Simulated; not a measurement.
# CHAl (singlet): wave-function methods side by side at angle C2–Al1–H3 = 180.0°, 6-31G, part 2 of 2

Gaussian basis; 6-31G, core rule «outside noble gas», up to 6 orbitals frozen.

## Step 11: CASSCF and MRCISD+Q, 2 electrons in 2 orbitals

File in.yaml:

```yaml
crystal:
  periodic: [false, false, false]
  atoms:
    - {symbol: Al, position_ang: [0.000000, 0.000000, 0.110806]}
    - {symbol: C, position_ang: [0.000000, 0.000000, -1.812723]}
    - {symbol: H, position_ang: [0.000000, 0.000000, 1.701917]}
basis:
  gaussian: {orbitals: 6-31G}
correlation: {method: fic_mrcisd_q, electrons: outside_noble_gas, active_space: {window: {electrons: 2, orbitals: 2}}}
```

Run with:

```sh
$ dft run in.yaml --threads 1 --pin off --events-out ev --progress --plain --max-ram 2393MiB
```

What it wrote (excerpt; [...] marks lines left out):

```text
Functional definition: HF
  name "HF"
  cite "Fock, Z. Phys. 61, 126 (1930) doi:10.1007/BF01340294"
  parent pbe
[...]
297 factors; integrals over basis functions are off by at most 1.3e-4 eV
[...]
mean field -7620.89943144 eV, -280.0628884744 hartree, gradient 3.4e-6 eV, S^2 0.000000; 5 other end points of the search recorded, 0 dependent functions left out; unrestricted orbitals would lower it
reference -7620.89943144 eV, -280.0628884744 hartree; 10, 10 occupied and 14, 14 virtual orbitals, 297 factors
state -7621.75751303 eV, -280.0944223911 hartree
contracted CI cycle   1: correlation 0.00000000 eV, 0.0000000000 hartree, residual 1.06e1 eV
contracted CI cycle   2: correlation -2.59075938 eV, -0.0952086511 hartree, residual 2.66e0 eV
contracted CI cycle   3: correlation -2.79246272 eV, -0.1026211123 hartree, residual 9.76e-1 eV
contracted CI cycle   4: correlation -2.82197092 eV, -0.1037055186 hartree, residual 3.65e-1 eV
[...]
contracted CI cycle  12: correlation -3.12018476 eV, -0.1146646750 hartree, residual 1.65e-2 eV
contracted CI cycle  13: correlation -3.12019424 eV, -0.1146650234 hartree, residual 8.75e-3 eV
contracted CI cycle  14: correlation -3.12019672 eV, -0.1146651147 hartree, residual 4.45e-3 eV
contracted CI cycle  15: correlation -3.12019730 eV, -0.1146651357 hartree, residual 1.95e-3 eV
contracted CI cycle  16: correlation -3.12019742 eV, -0.1146651403 hartree, residual 9.03e-4 eV
state -7621.41556305 eV, -280.0818559612 hartree; corrected -7624.91052062 eV, -280.2102932827 hartree
state -7621.41556305 eV, -280.0818559612 hartree; corrected -7624.91052062 eV, -280.2102932827 hartree
the orbitals are reached from a further start. From the first start the search ends at -7621.75751295 eV, -280.0944223883 hartree
WARN: the results are in doubt because another end's mean lies 0.342 eV lower, and its corrected mean 0.027 eV higher
Total energy: -7624.91052062 eV, -280.2102932827 hartree
In doubt: another end's mean lies 0.342 eV lower, and its corrected mean 0.027 eV higher
```

It took 1.2 s on 1 thread of Arm Neoverse V2, shared host.

From the report: 2 determinants; active occupations 1.94, 0.06. The program marks this result as in doubt; its last lines say why.

## Step 12: CASSCF and NEVPT2, 2 electrons in 2 orbitals

in.yaml: that of step 11 with these lines changed.

```diff
@@ -8,2 +8,2 @@
   gaussian: {orbitals: 6-31G}
-correlation: {method: fic_mrcisd_q, electrons: outside_noble_gas, active_space: {window: {electrons: 2, orbitals: 2}}}
+correlation: {method: sc_nevpt2, electrons: outside_noble_gas, active_space: {window: {electrons: 2, orbitals: 2}}}
```

Same command.

What it wrote (excerpt; [...] marks lines left out):

```text
Functional definition: HF
  name "HF"
  cite "Fock, Z. Phys. 61, 126 (1930) doi:10.1007/BF01340294"
  parent pbe
[...]
297 factors; integrals over basis functions are off by at most 1.3e-4 eV
[...]
mean field -7620.89943144 eV, -280.0628884744 hartree, gradient 3.4e-6 eV, S^2 0.000000; 5 other end points of the search recorded, 0 dependent functions left out; unrestricted orbitals would lower it
reference -7620.89943144 eV, -280.0628884744 hartree; 10, 10 occupied and 14, 14 virtual orbitals, 297 factors
state -7621.75751303 eV, -280.0944223911 hartree
state -7621.75751303 eV, -280.0944223911 hartree; corrected -7624.00680924 eV, -280.1770825021 hartree
state -7621.41556305 eV, -280.0818559612 hartree
state -7621.41556305 eV, -280.0818559612 hartree; corrected -7624.03697606 eV, -280.1781911122 hartree
state -7621.41556305 eV, -280.0818559612 hartree; corrected -7624.03697606 eV, -280.1781911122 hartree
the orbitals are reached from a further start. From the first start the search ends at -7621.75751295 eV, -280.0944223883 hartree
WARN: the results are in doubt because another end's mean lies 0.342 eV lower, and its corrected mean 0.030 eV higher
Total energy: -7624.03697606 eV, -280.1781911122 hartree
In doubt: another end's mean lies 0.342 eV lower, and its corrected mean 0.030 eV higher
```

Wall time 0.96 s (1 thread of Arm Neoverse V2, shared host).

From the report: 2 determinants; active occupations 1.94, 0.06. Mind the lines of doubt at the end of the log.

## Step 13: CASSCF and MRCISD+Q, 8 electrons in 9 orbitals

in.yaml: that of step 12 with these lines changed.

```diff
@@ -8,2 +8,2 @@
   gaussian: {orbitals: 6-31G}
-correlation: {method: sc_nevpt2, electrons: outside_noble_gas, active_space: {window: {electrons: 2, orbitals: 2}}}
+correlation: {method: fic_mrcisd_q, electrons: outside_noble_gas, active_space: {window: {electrons: 8, orbitals: 9}, shells: [{species: Al, l: s, shell: 3}, {species: Al, l: p, shell: 3}, {species: C, l: s, shell: 2}, {species: C, l: p, shell: 2}, {species: H, l: s, shell: 1}]}}
```

Launched as before.

What it wrote (excerpt; [...] marks lines left out):

```text
Functional definition: HF
  name "HF"
  cite "Fock, Z. Phys. 61, 126 (1930) doi:10.1007/BF01340294"
  parent pbe
[...]
501 factors; integrals over basis functions are off by at most 1.2e-7 eV
[...]
mean field -7620.89951820 eV, -280.0628916627 hartree, gradient 3.6e-6 eV, S^2 0.000000; 5 other end points of the search recorded, 0 dependent functions left out; unrestricted orbitals would lower it
reference -7620.89951820 eV, -280.0628916627 hartree; 10, 10 occupied and 14, 14 virtual orbitals, 501 factors
state -7624.08373683 eV, -280.1799095390 hartree
contracted CI cycle   1: correlation 0.00000000 eV, 0.0000000000 hartree, residual 6.65e0 eV
contracted CI cycle   2: correlation -0.85245790 eV, -0.0313272500 hartree, residual 1.52e0 eV
contracted CI cycle   3: correlation -0.89527665 eV, -0.0329008099 hartree, residual 3.50e-1 eV
[...]
contracted CI cycle   8: correlation -0.89784075 eV, -0.0329950390 hartree, residual 5.43e-4 eV
contracted CI cycle   1: correlation 0.00000000 eV, 0.0000000000 hartree, residual 6.65e0 eV
contracted CI cycle   2: correlation -0.85245790 eV, -0.0313272500 hartree, residual 1.52e0 eV
contracted CI cycle   3: correlation -0.89527665 eV, -0.0329008099 hartree, residual 3.50e-1 eV
contracted CI cycle   4: correlation -0.89767352 eV, -0.0329888934 hartree, residual 9.05e-2 eV
contracted CI cycle   5: correlation -0.89782866 eV, -0.0329945948 hartree, residual 2.41e-2 eV
contracted CI cycle   6: correlation -0.89783967 eV, -0.0329949994 hartree, residual 7.03e-3 eV
contracted CI cycle   7: correlation -0.89784067 eV, -0.0329950362 hartree, residual 1.92e-3 eV
contracted CI cycle   8: correlation -0.89784075 eV, -0.0329950390 hartree, residual 5.43e-4 eV
state -7624.08373683 eV, -280.1799095390 hartree; corrected -7625.00094850 eV, -280.2136164462 hartree
Total energy: -7625.00094850 eV, -280.2136164462 hartree
Checks for a lower state left out: starts, orbital_swaps
```

Run time: 7.5 s. Hardware: 1 thread of Arm Neoverse V2, shared host; peak memory 0.32 GiB.

From the report: 3,880 determinants; active occupations 1.97, 1.96, 1.92, 0.95, 0.95, 0.08, 0.07, 0.07, 0.02.

## Step 14: CASSCF and NEVPT2, 8 electrons in 9 orbitals

File in.yaml:

```yaml
crystal:
  periodic: [false, false, false]
  atoms:
    - {symbol: Al, position_ang: [0.000000, 0.000000, 0.110806]}
    - {symbol: C, position_ang: [0.000000, 0.000000, -1.812723]}
    - {symbol: H, position_ang: [0.000000, 0.000000, 1.701917]}
basis:
  gaussian: {orbitals: 6-31G}
correlation: {method: sc_nevpt2, electrons: outside_noble_gas, active_space: {window: {electrons: 8, orbitals: 9}, shells: [{species: Al, l: s, shell: 3}, {species: Al, l: p, shell: 3}, {species: C, l: s, shell: 2}, {species: C, l: p, shell: 2}, {species: H, l: s, shell: 1}]}}
```

The command is unchanged.

What it wrote (excerpt; [...] marks lines left out):

```text
Functional definition: HF
  name "HF"
  cite "Fock, Z. Phys. 61, 126 (1930) doi:10.1007/BF01340294"
  parent pbe
[...]
501 factors; integrals over basis functions are off by at most 1.2e-7 eV
[...]
mean field -7620.89951820 eV, -280.0628916627 hartree, gradient 3.6e-6 eV, S^2 0.000000; 5 other end points of the search recorded, 0 dependent functions left out; unrestricted orbitals would lower it
reference -7620.89951820 eV, -280.0628916627 hartree; 10, 10 occupied and 14, 14 virtual orbitals, 501 factors
state -7624.08373683 eV, -280.1799095390 hartree
state -7624.08373683 eV, -280.1799095390 hartree; corrected -7624.75420367 eV, -280.2045487408 hartree
Total energy: -7624.75420367 eV, -280.2045487408 hartree
Checks for a lower state left out: starts, orbital_swaps
```

It took 6 s on 1 thread of Arm Neoverse V2, shared host.

From the report: 3,880 determinants; active occupations 1.97, 1.96, 1.92, 0.95, 0.95, 0.08, 0.07, 0.07, 0.02.

## Step 15: Full CI

File in.yaml:

```yaml
crystal:
  periodic: [false, false, false]
  atoms:
    - {symbol: Al, position_ang: [0.000000, 0.000000, 0.110806]}
    - {symbol: C, position_ang: [0.000000, 0.000000, -1.812723]}
    - {symbol: H, position_ang: [0.000000, 0.000000, 1.701917]}
basis:
  gaussian: {orbitals: 6-31G}
correlation: {method: fci, electrons: outside_noble_gas}
```

The command is unchanged.

What it wrote (excerpt; [...] marks lines left out):

```text
Functional definition: HF
  name "HF"
  cite "Fock, Z. Phys. 61, 126 (1930) doi:10.1007/BF01340294"
  parent pbe
[...]
501 factors; integrals over basis functions are off by at most 1.2e-7 eV
[...]
mean field -7620.89951820 eV, -280.0628916627 hartree, gradient 3.6e-6 eV, S^2 0.000000; 5 other end points of the search recorded, 0 dependent functions left out; unrestricted orbitals would lower it
determinant -7620.89951820 eV, -280.0628916627 hartree, with singles and doubles -7624.71268436 eV, -280.2030229342 hartree
determinant -7617.85172124 eV, -279.9508871901 hartree, with singles and doubles -7622.29512490 eV, -280.1141792629 hartree
6 core orbitals not correlated: weight in the atoms' cores, before any rotation towards them, 1.000 or more for the frozen orbitals, at most 0.000 for the correlated occupied ones
reference -7620.89951820 eV, -280.0628916627 hartree; 4, 4 occupied and 14, 14 virtual orbitals, 501 factors
state -7625.01049784 eV, -280.2139673780 hartree
Total energy: -7625.01049784 eV, -280.2139673780 hartree
```

Wall time 21 s (1 thread of Arm Neoverse V2, shared host); peak memory 0.3 GiB.

From the report: 2,341,648 determinants, symmetry A1.

## Step 16: How many determinants matter

Natural occupations of the FCI state about the gap (report; correlated orbitals 1 to 10): 1.962, 1.955, 1.902, 0.952, 0.941, 0.089, 0.075, 0.074, 0.018, 0.010. The count of effectively unpaired electrons, Σ n²(2 − n)², is 2.11; a single determinant of this spin has 0.

## Step 17: The ladder

The yardstick is full CI for this spin, exact in this basis with these frozen cores. Rows without a time come out of other runs: HF, MP2 and CCSD of CCSD(T), CCSDT of CCSDT(Q), CASSCF and MRCISD of the multireference runs.

Differences are taken before rounding.

| method | energy from the lowest RHF (meV) | from FCI (meV) | time |
| --- | --- | --- | --- |
| RHF | 0.0 | +4111.1 |  |
| RMP2 | -3052.3 | +1058.8 |  |
| CISD | -3522.6 | +588.5 | 0.39 s |
| RCCSD | -3815.2 | +295.9 |  |
| RCCSD(T) | -3990.3 | +120.7 | 0.36 s |
| BCCD(T) | -3982.5 | +128.5 | 0.42 s |
| RCCSDT | -4031.8 | +79.2 |  |
| RCCSDT(Q) | -4076.5 | +34.6 | 0.99 s |
| RCCSDTQ | -4105.2 | +5.9 | 7 s |
| CASSCF valence | -3184.3 | +926.8 |  |
| NEVPT2 valence | -3854.8 | +256.3 | 6 s |
| MRCISD valence | -4082.1 | +28.9 |  |
| MRCISD+Q valence | -4101.5 | +9.5 | 7.5 s |
| FCI | -4111.1 | 0 | 21 s |

Among the levels timed on like hardware and quicker than the yardstick, those that no quicker one beats, quickest first: RCCSD(T) (0.36 s, +120.7 meV); RCCSDT(Q) (0.99 s, +34.6 meV); RCCSDTQ (7 s, +5.9 meV).

Left out of the table: CASSCF pair, NEVPT2 pair, MRCISD pair, MRCISD+Q pair (the active space lost an orbital or holds another state than full CI finds).

Left out of the table: UHF, UMP2, UCCSD, UCCSD(T), UCCSDT, UCCSDT(Q), UCCSDTQ (another determinant or state than the rows shown).

The program flags RCCSDTQ as in doubt (see the logs), so those rows may rest on another solution; read them beside their warnings.

## Step 18: Summary of results

What follows sums up all 2 parts.

```
                         quantity                                                 value
         FCI below the RHF energy                                            -4.1111 eV
                    RMP2 from FCI                                           +1058.8 meV
                   RCCSD from FCI                                            +295.9 meV
                RCCSD(T) from FCI                                            +120.7 meV
               RCCSDT(Q) from FCI                                             +34.6 meV
          NEVPT2 valence from FCI                                            +256.3 meV
        MRCISD+Q valence from FCI                                              +9.5 meV
levels within 1 kcal/mol (43 meV)  RCCSDT(Q), RCCSDTQ, MRCISD valence, MRCISD+Q valence
                    T1 diagnostic                                                 0.031
   effectively unpaired electrons                                                  2.11
```

In words: RCCSD(T) lands +120.7 meV from the yardstick (2.9 % of the correlation energy). The occupations show strong static correlation (2.1 unpaired electrons where one determinant has 0). Of the multireference levels listed MRCISD+Q valence comes nearest in total energy (+9.5 meV), which doesn't show that its space is the better one. These misses are within one basis, not against nature.

RCCSDTQ reaches 5.9 meV from the reference in 7 s, where FCI took 21 s; the quickest level in the cost chart, RCCSD(T), takes 0.36 s and misses by 120.7 meV.
